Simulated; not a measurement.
With the unnamed program at the PBEsol level (PAW), BaSnO₃ in the cubic perovskite structure (Pm-3m) relaxes to a = 4.122 Å. Ba has 12 nearest neighbours from 2.91 Å (cuboctahedral); Sn has 6 nearest neighbours from 2.06 Å (octahedral). Against the elements it lies at -2.26 eV/atom, with no fitted shifts.

It is gapped at this level: 0.86 eV (indirect). The valence maximum lies at R and the conduction minimum at Γ. HSE06 on the same cell gives 2.61 eV. Gap from PBEsol with spin–orbit coupling: 0.86 eV. Electrons at the band edge weigh 0.16 mₑ (isotropic).

An equation-of-state fit gives a bulk modulus of 151 GPa. The relaxed-ion elastic constants in GPa are C11 = 284, C12 = 84.7, C44 = 94.7. The elastic constants imply a Debye temperature near 502 K. Perturbation theory gives ε∞ = 4.96. Born charges are Ba +2.77, Sn +4.44, O -2.41 e.

Measured, for comparison: gap (eV) 2.95 [indirect, from the absorption edge of a single crystal; temperature not stated; as given in Hyung Joon Kim, Useong Kim, Tai Hoon Kim et al., Physical Review B (2012), arXiv:1207.0764] against 0.86 (0.86 with spin–orbit coupling); HSE06 2.61; a (Å) 4.116 [temperature not stated; as given in Woong-Jhae Lee, Hyung Joon Kim, Jeonghun Kang et al., Annual Review of Materials Research (2017), arXiv:1707.09778] against 4.122; ε∞ 3.30 [temperature not stated; as given in Jiangang He, Cesare Franchini, Journal of Physics Condensed Matter (2017), arXiv:1706.08159] against 4.96. The calculation is for a static lattice.

The cell was relaxed with PBEsol under the symmetry of its start. The references are the lowest solids computed at this level, not always the standard phases (solids in place of the gases). Scalar-relativistic: spin–orbit coupling is off unless named, which matters more the heavier the elements.

Potentials: the later of the program's two PAW sets.
